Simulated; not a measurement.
Results of LDA (plane waves, PAW) for tetradymite Bi2Se3.

Numerical settings: plane-wave cutoff 520 eV, 10×10×10 k mesh, Fermi–Dirac smearing 0.01 eV, scalar-relativistic PAW data made under PBE.

Cell (measured lattice):

Bi2Se3 is modelled in the trigonal space group R-3m, hexagonal axes (No. 166), Pearson symbol hR5. Lattice parameters: a = 4.1430 Å, b = 4.1430 Å, c = 28.6360 Å, α = 90.00°, β = 90.00°, γ = 120.00°. Bi on 6c sees 3 Se at 2.851 Å and 3 Se at 3.075 Å (octahedral). Se1 on 3a is surrounded by 6 Bi at 3.075 Å (octahedral). Se2 on 6c sees 3 Bi at 2.851 Å (trigonal pyramidal). (Neighbours: up to the widest gap in distance over summed covalent radii, below 1.35, at either atom; cation-cation and far metal-metal contacts left out.)
(The calculation used a cell of 5 atoms; values per cell refer to that cell.)

Estimate the band gap that the calculation returns.


* **band gap**: 0.09 eV

Measured, for comparison: band gap 0.3 eV (temperature not stated, not corrected to a static lattice; as tabulated in Park and Ryu (2016), arXiv:1610.06451).

Note: cell and atoms aren't relaxed at this level (largest force component 0.11 eV/Å, pressure -1.8 GPa).

Spin–orbit coupling is not included. In Bi2Se3 it inverts the band edges at Γ and opens a gap of another nature (a topological insulator), so the 0.09 eV here isn't directly comparable with the measured gap.

Static lattice: no zero-point or thermal effects.

Cost on a shared machine: around 60 core-seconds (rough).
